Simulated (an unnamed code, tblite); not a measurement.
# Band gap of 1T (CdI2-type) ZrSe2: levels of theory against measurement

Reference value: 1.18 eV (measured, temperature not stated, no zero-point or thermal correction, fundamental, indirect, our sources range from 0.90 to 1.20; as tabulated in Rybak et al. (2022), arXiv:2210.12074).

| level (code) | value (eV) | cell (Å³/atom) | difference (eV) |
|---|---|---|---|
| GFN1-xTB (tblite) | 0.00 | 24.43 | -1.18 |
| GFN2-xTB (tblite) | 0.58 | 27.06 | -0.60 |
| IPEA1-xTB (tblite) | 0.30 | 24.00 | -0.88 |
| LDA+SOC (unnamed code) | 0.02 (indirect) | 25.14 | -1.16 |
| PBE+SOC (unnamed code) | 0.11 (indirect) | 25.14 | -1.07 |
| PBEsol+SOC (unnamed code) | 0.05 (indirect) | 25.14 | -1.13 |
| HSE06+SOC (unnamed code) | 0.73 (indirect) | 25.14 | -0.45 |
| PBE0+SOC (unnamed code) | 1.36 (indirect) | 25.14 | +0.18 |

Leaving aside GFN1-xTB (doubt noted below), GFN2-xTB (doubt noted below), IPEA1-xTB (doubt noted below): The levels aren't ranked against this reference (sources at odds).

Semilocal Kohn–Sham gaps run low as a rule, and all computed gaps are for a static lattice, while measured ones hold electron–phonon shifts unless said otherwise. Levels without +SOC have no spin–orbit coupling; where heavier elements are present it shifts gaps, mostly down, and can invert bands. A gap of zero means that the bands touch or overlap; how far they overlap is not shown.  GFN1-xTB, GFN2-xTB, IPEA1-xTB: the gap is read on the k mesh or supercell of the run alone and can be too large. GFN1-xTB, GFN2-xTB: the method was fitted mainly to molecules. IPEA1-xTB: this parameter set was refitted to ionisation energies, not structures. Values are at the measured cell (atoms relaxed with PBEsol); the measured cell has a = 3.77 Å and c = 6.13 Å; GFN1-xTB at the level's own relaxed cell, with the layers too close (a = 3.90 Å, c = 5.57 Å); GFN2-xTB at the level's own relaxed cell, which is badly distorted (a = 4.18 Å, c = 5.37 Å), so that its gap is not that of the real structure; IPEA1-xTB at the level's own equilibrium cell (a = 3.80 Å, c = 5.74 Å). Cutoffs and k meshes differ between the levels. The unnamed code's density-functional and Hartree–Fock values are scalar-relativistic unless marked +SOC, with PAW data made under PBE.

Differences are worked out from the printed values.

The unnamed code is a quantum-chemistry and plane-wave program.
